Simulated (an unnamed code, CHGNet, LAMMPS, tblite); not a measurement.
# Wurtzite ZnO, elastic constant C11

Reference value: 207 GPa (measured, temperature not stated, not corrected to a static lattice; as tabulated in Oses et al. (2018), arXiv:1811.08464).

```
level (code)                                  value (GPa)  cell (Å³/atom)
--------------------------------------------  -----------  --------------
ionic model lewis1985b (shell model, LAMMPS)          237           11.47
GFN1-xTB (tblite)                                       …           15.51
CHGNet 0.3.0 (CHGNet)                                 172           12.40
LDA (unnamed code)                                          221           11.33
PBE (unnamed code)                                          188           12.32
PBEsol (unnamed code)                                         …           11.78
r²SCAN (unnamed code)                                       210           11.81
```

Question: What belongs in the gaps?

Answer: 
- GFN1-xTB (tblite), value (GPa): 66.4
- PBEsol (unnamed code), value (GPa): 203

Differences against the reference: ionic model lewis1985b +14.5 %, GFN1-xTB -68 %, CHGNet 0.3.0 -16.9 %, LDA +6.8 %, PBE -9.2 %, PBEsol -1.9 %, r²SCAN +1.4 %.

Leaving aside ionic model lewis1985b, which can be fitted to such values or carry a doubt: The reference's temperature isn't stated, so close values are not ranked against it. Off by more than 25 % (a bound picked here): GFN1-xTB (-68 %).

The measured value isn't corrected to a static lattice, so vibrations enter the comparison. A static lattice is as a rule stiffer than a warm one, by over a tenth in soft solids.  GFN1-xTB: the relaxed volume lies over a fifth from the starting cell. GFN1-xTB: the method was fitted mainly to molecules. GFN1-xTB: the run uses a supercell at the zone centre in place of a k mesh. Each level is taken at its own relaxed cell. Cutoffs differ between the levels. The unnamed code's density-functional and Hartree–Fock values are scalar-relativistic unless marked +SOC, with PAW data made under PBE.

Empirical potentials (ionic model lewis1985b) are fitted to chosen data, which need not cover the solid at hand: agreement can be built in, and what lay outside the fit can be far off. The lewis1985b parameters used here are the set for octahedral cations, while zinc in wurtzite ZnO is tetrahedral, so this row is outside the set's intended use. Machine-learned potentials (CHGNet 0.3.0) are trained on DFT data, which may include these solids.

Differences are worked out from the printed values.
